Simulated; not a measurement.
# AlH₂− (singlet): one geometry, many settings

What do other methods and options give for AlH₂− (singlet) at this geometry, and how long do they take?

The runs use an electronic-structure code, Gaussian basis; the settings change from run to run.

9 further runs of the same task are left out: 4 that didn't finish, 5 set aside as unsound or not needed.

## 1. The system

The geometry is a PBE0/def2-TZVPD stationary point (not a proven minimum).

3 atoms, charge -1, spin multiplicity 1.

Atoms are counted from 1 here; the program's logs count them from 0.

Bond lengths: Al1–H2 1.697 Å, Al1–H3 1.697 Å. Angles: H2–Al1–H3 93.2°.

Geometry (Å):

```xyz
3

Al    0.0000   -0.0810    0.0000
H     0.0000    1.0848   -1.2329
H     0.0000    1.0848    1.2329
```

## 2. CCSDT on RHF/def2-mTZVP

File in.yaml:

```yaml
crystal:
  periodic: [false, false, false]
  atoms:
    - {symbol: Al, position_ang: [0.000000, -0.081048, 0.000000]}
    - {symbol: H, position_ang: [0.000000, 1.084792, -1.232881]}
    - {symbol: H, position_ang: [0.000000, 1.084792, 1.232880]}
basis:
  gaussian: {orbitals: def2-mTZVP}
total_charge: -1
magnetization: {spin_polarized: false}
hamiltonian: {pseudopotentials: {relativity: scalar}}
correlation: {method: ccsdt, electrons: valence}
```

Run with:

```bash
$ dft run in.yaml --threads 1 --pin off --events-out ev --progress --plain --max-ram 2393MiB
```

The program printed, shortened:

```text
Functional definition: HF
  name "HF"
  cite "Fock, Z. Phys. 61, 126 (1930) doi:10.1007/BF01340294"
  parent pbe
[...]
449 factors; integrals over basis functions are off by at most 7.5e-8 eV
[...]
mean field -6623.69429925 eV, -243.4162757963 hartree, gradient 1.1e-6 eV, S^2 0.000000; 0 other end points of the search recorded, 0 dependent functions left out; unrestricted orbitals would lower it
5 core orbitals not correlated: weight in the atoms' cores, before any rotation towards them, 1.000 or more for the frozen orbitals, at most 0.000 for the correlated occupied ones
reference -6623.69429925 eV, -243.4162757963 hartree; 3, 3 occupied and 20, 20 virtual orbitals, 449 factors
second order -1.42671738 eV of doubles, -0.00000000 eV of singles
cycle   1  -1.78088799 eV  change   -3.5e-1 eV  update   6.7e-2
[...]
cycle  13  -2.04484686 eV  change    6.2e-7 eV  update   3.2e-7
Total energy: -6625.73914611 eV, -243.4914225324 hartree
Relativity: scalar
```

Run time: 2 s. Hardware: 1 thread of Intel Xeon at 2.50GHz, shared host.

From the report: correlation -2.0448 eV; T1 0.016; largest double amplitude 0.12.

## 3. HF/cc-pVTZ-DK

File in.yaml:

```yaml
crystal:
  periodic: [false, false, false]
  atoms:
    - {symbol: Al, position_ang: [0.000000, -0.081048, 0.000000]}
    - {symbol: H, position_ang: [0.000000, 1.084792, -1.232881]}
    - {symbol: H, position_ang: [0.000000, 1.084792, 1.232880]}
basis:
  gaussian: {orbitals: cc-pVTZ-DK}
total_charge: -1
magnetization: {spin_polarized: false}
hamiltonian: {xc: hf}
output: {forces: true, orbitals: {seedname: orbitals}}
```

Launched as before.

The program printed:

```text
Functional definition: HF
  name "HF"
  cite "Fock, Z. Phys. 61, 126 (1930) doi:10.1007/BF01340294"
  parent pbe
  exchange = exact_x
  correlation = 0
469 factors; their error is unknown
mean field evaluation 1: about -6624.3715 eV, gradient 8.2e0 eV
mean field evaluation 2: about -6624.7784 eV, gradient 2.4e0 eV
mean field evaluation 4: about -6624.8293 eV, gradient 1.4e-1 eV
mean field evaluation 8: about -6625.0671 eV, gradient 1.2e-2 eV
mean field -6625.06712629 eV, -243.4667262593 hartree, gradient 8.3e-6 eV, S^2 0.000000; 0 other end points of the search recorded, 0 dependent functions left out
the calculation of the forces begins
reference -6625.06712629 eV, -243.4667262593 hartree; 8, 8 occupied and 54, 54 virtual orbitals, 469 factors
Total energy: -6625.06712629 eV, -243.4667262593 hartree
Relativity: scalar
Atom 0 at     0.000000    -0.081048     0.000000 Å, force    -0.000000     0.051285    -0.000000 eV/Å
Atom 1 at     0.000000     1.084792    -1.232881 Å, force    -0.000000    -0.025642    -0.063531 eV/Å
Atom 2 at     0.000000     1.084792     1.232880 Å, force     0.000000    -0.025642     0.063531 eV/Å
Dipole moment:    -0.000000     0.116538    -0.000000 e Å
```

Wall time 1.6 s (1 thread of Intel Xeon at 2.50GHz, shared host).

## 4. CASSCF(6,7)/6-31G

File in.yaml:

```yaml
crystal:
  periodic: [false, false, false]
  atoms:
    - {symbol: Al, position_ang: [0.000000, -0.081048, 0.000000]}
    - {symbol: H, position_ang: [0.000000, 1.084792, -1.232881]}
    - {symbol: H, position_ang: [0.000000, 1.084792, 1.232880]}
basis:
  gaussian: {orbitals: 6-31G, fitting: {mean_field: def2-universal-jkfit}}
total_charge: -1
correlation: {active_space: {window: {electrons: 6, orbitals: 7}}}
scf: {lower_state_search: off}
output: {forces: true}
```

Same command.

The program printed, shortened:

```text
Functional definition: HF
  name "HF"
  cite "Fock, Z. Phys. 61, 126 (1930) doi:10.1007/BF01340294"
  parent pbe
[...]
164 factors; integrals over basis functions are off by at most 1.1e-1 eV
[...]
mean field -6612.04521180 eV, -242.9881797285 hartree, gradient 1.5e-6 eV, S^2 0.000000; 0 other end points of the search recorded, 0 dependent functions left out
reference -6612.04521180 eV, -242.9881797285 hartree; 8, 8 occupied and 9, 9 virtual orbitals, 164 factors
state -6613.24825358 eV, -243.0323906984 hartree
[...]
Total energy: -6613.24825358 eV, -243.0323906984 hartree
Atom 0 at     0.000000    -0.081048     0.000000 Å, force    -0.000000    -0.694342     0.000000 eV/Å
Atom 1 at     0.000000     1.084792    -1.232881 Å, force     0.000000     0.347171    -0.416053 eV/Å
Atom 2 at     0.000000     1.084792     1.232880 Å, force    -0.000000     0.347171     0.416053 eV/Å
Dipole moment:    -0.000000     0.252721    -0.000000 e Å
Checks for a lower state left out: stability, starts, cluster_reference, orbital_swaps, neighbouring_geometries, increment
```

It took 0.94 s on 1 thread of Intel Xeon at 2.50GHz, shared host.

From the report: 1,225 determinants; active occupations 1.98, 1.97, 1.94, 0.04, 0.03, 0.03, 0.01.

## 5. CCSDT(Q)/B/def2-TZVP

File in.yaml:

```yaml
crystal:
  periodic: [false, false, false]
  atoms:
    - {symbol: Al, position_ang: [0.000000, -0.081048, 0.000000]}
    - {symbol: H, position_ang: [0.000000, 1.084792, -1.232881]}
    - {symbol: H, position_ang: [0.000000, 1.084792, 1.232880]}
basis:
  gaussian: {orbitals: def2-TZVP}
total_charge: -1
magnetization: {spin_polarized: false}
hamiltonian: {xc: {name: B3LYP}}
correlation: {method: ccsdt_q_b, electrons: valence}
```

The command is unchanged.

The program printed, shortened:

```text
Functional definition: B3LYP
  name "B3LYP"
  cite "Stephens, Devlin, Chabalowski & Frisch, J. Phys. Chem. 98, 11623 (1994) doi:10.1021/j100096a001"
  cite "Becke, Phys. Rev. A 38, 3098 (1988) doi:10.1103/PhysRevA.38.3098"
  cite "Lee, Yang & Parr, Phys. Rev. B 37, 785 (1988) doi:10.1103/PhysRevB.37.785"
  cite "Vosko, Wilk & Nusair, Can. J. Phys. 58, 1200 (1980) doi:10.1139/p80-159"
[...]
629 factors; integrals over basis functions are off by at most 2.5e-7 eV
[...]
mean field -6629.35646351 eV, -243.6243564949 hartree, gradient 9.8e-7 eV, S^2 0.000000; 0 other end points of the search recorded, 0 dependent functions left out
5 core orbitals not correlated: weight in the atoms' cores, before any rotation towards them, 1.000 or more for the frozen orbitals, at most 0.000 for the correlated occupied ones
reference -6612.84146291 eV, -243.0174414171 hartree; 3, 3 occupied and 41, 41 virtual orbitals, 629 factors
second order -2.50985828 eV of doubles, -0.11118822 eV of singles
cycle   1  -3.06533957 eV  change   -4.5e-1 eV  update   7.2e-2
[...]
cycle  15  -3.38704908 eV  change    4.3e-8 eV  update   1.4e-7
perturbative correction -0.00367018 eV, -0.0001348765 hartree
Total energy: -6616.23218217 eV, -243.1420480515 hartree
```

Run time: 16 s. Hardware: 1 thread of Intel Xeon at 2.50GHz, shared host.

From the report: correlation -3.3907 eV; T1 0.015; largest double amplitude 0.13. The orbitals are Kohn-Sham ones, so correlation energy and T1 don't compare with those on Hartree-Fock orbitals.

## 6. CISD/cc-pVTZ-DK

File in.yaml:

```yaml
crystal:
  periodic: [false, false, false]
  atoms:
    - {symbol: Al, position_ang: [0.000000, -0.081048, 0.000000]}
    - {symbol: H, position_ang: [0.000000, 1.084792, -1.232881]}
    - {symbol: H, position_ang: [0.000000, 1.084792, 1.232880]}
basis:
  gaussian: {orbitals: cc-pVTZ-DK}
total_charge: -1
correlation: {active_space: {ras: {orbitals: [3, 0, 54], electrons: 6, max_holes: 2, max_particles: 2}, fixed_orbitals: true}}
scf: {lower_state_search: light}
```

Same command.

The program printed:

```text
Functional definition: HF
  name "HF"
  cite "Fock, Z. Phys. 61, 126 (1930) doi:10.1007/BF01340294"
  parent pbe
  exchange = exact_x
  correlation = 0
367 factors; integrals over basis functions are off by at most 6.7e-4 eV
mean field evaluation 1: about -6624.6065 eV, gradient 8.1e0 eV
mean field evaluation 2: about -6624.6082 eV, gradient 8.1e0 eV
mean field evaluation 4: about -6625.0636 eV, gradient 7.6e-1 eV
mean field evaluation 8: about -6625.0673 eV, gradient 2.0e-3 eV
mean field -6625.06730545 eV, -243.4667328435 hartree, gradient 2.3e-6 eV, S^2 0.000000; 0 other end points of the search recorded, 0 dependent functions left out
reference -6625.06730545 eV, -243.4667328435 hartree; 8, 8 occupied and 54, 54 virtual orbitals, 367 factors
state -6628.22583187 eV, -243.5828065483 hartree
Total energy: -6628.22583187 eV, -243.5828065483 hartree
Relativity: scalar
```

Wall time 5.5 s (1 thread of Intel Xeon at 2.50GHz, shared host).

From the report: 9,779 determinants.

## 7. CCSDTQ/6-31G

File in.yaml:

```yaml
crystal:
  periodic: [false, false, false]
  atoms:
    - {symbol: Al, position_ang: [0.000000, -0.081048, 0.000000]}
    - {symbol: H, position_ang: [0.000000, 1.084792, -1.232881]}
    - {symbol: H, position_ang: [0.000000, 1.084792, 1.232880]}
basis:
  gaussian: {orbitals: 6-31G}
total_charge: -1
magnetization: {spin_polarized: false}
hamiltonian: {xc: {name: PBE0}}
correlation: {method: ccsdtq, electrons: valence}
```

Launched as before.

The program printed, shortened:

```text
Functional definition: PBE0
  name "PBE0"
  cite "Adamo & Barone, J. Chem. Phys. 110, 6158 (1999) doi:10.1063/1.478522"
  cite "Perdew, Burke & Ernzerhof, Phys. Rev. Lett. 77, 3865 (1996) doi:10.1103/PhysRevLett.77.3865"
  parent pbe
[...]
344 factors; integrals over basis functions are off by at most 9.6e-8 eV
[...]
mean field -6624.29988141 eV, -243.4385305301 hartree, gradient 9.1e-7 eV, S^2 0.000000; 0 other end points of the search recorded, 0 dependent functions left out; unrestricted orbitals would lower it
[...]
5 core orbitals not correlated: weight in the atoms' cores, before any rotation towards them, 1.000 or more for the frozen orbitals, at most 0.000 for the correlated occupied ones
reference -6611.92442311 eV, -242.9837408259 hartree; 3, 3 occupied and 9, 9 virtual orbitals, 344 factors
second order -1.13159692 eV of doubles, -0.07136576 eV of singles
cycle   1  -1.50182685 eV  change   -3.0e-1 eV  update   5.9e-2
[...]
cycle  13  -1.69597936 eV  change    3.4e-7 eV  update   3.5e-7
Total energy: -6613.62040247 eV, -243.0460669179 hartree
```

Wall time 4.4 s (1 thread of Intel Xeon at 2.50GHz, shared host).

From the report: correlation -1.6960 eV; T1 0.013; largest double amplitude 0.12. The orbitals are Kohn-Sham ones, so correlation energy and T1 don't compare with those on Hartree-Fock orbitals.

## 8. All runs side by side

```
                                   level  correlated  functions  energy (eV)    time
CCSDT on RHF/def2-mTZVP (relativity set)     valence         28   -6625.7391     2 s
                           HF/cc-pVTZ-DK                     62   -6625.0671   1.6 s
                       CASSCF(6,7)/6-31G                     17   -6613.2483  0.94 s
CCSDT(Q)/B/def2-TZVP (on B3LYP orbitals)     valence         49   -6616.2322    16 s
                         CISD/cc-pVTZ-DK     valence         62   -6628.2258   5.5 s
         CCSDTQ/6-31G (on PBE0 orbitals)     valence         17   -6613.6204   4.4 s
```

## 9. Outcome

| quantity | value |
| --- | --- |
| runs | 6 |
| quickest | CASSCF(6,7)/6-31G, 0.94 s |
| slowest | CCSDT(Q)/B/def2-TZVP (on B3LYP orbitals), 16 s |

Total energies in different bases, with other cores or another treatment of relativity can't be set against each other. CCSDT(Q)/B/def2-TZVP (on B3LYP orbitals) took 17 times as long as CASSCF(6,7)/6-31G; the jobs differ in more than the method.
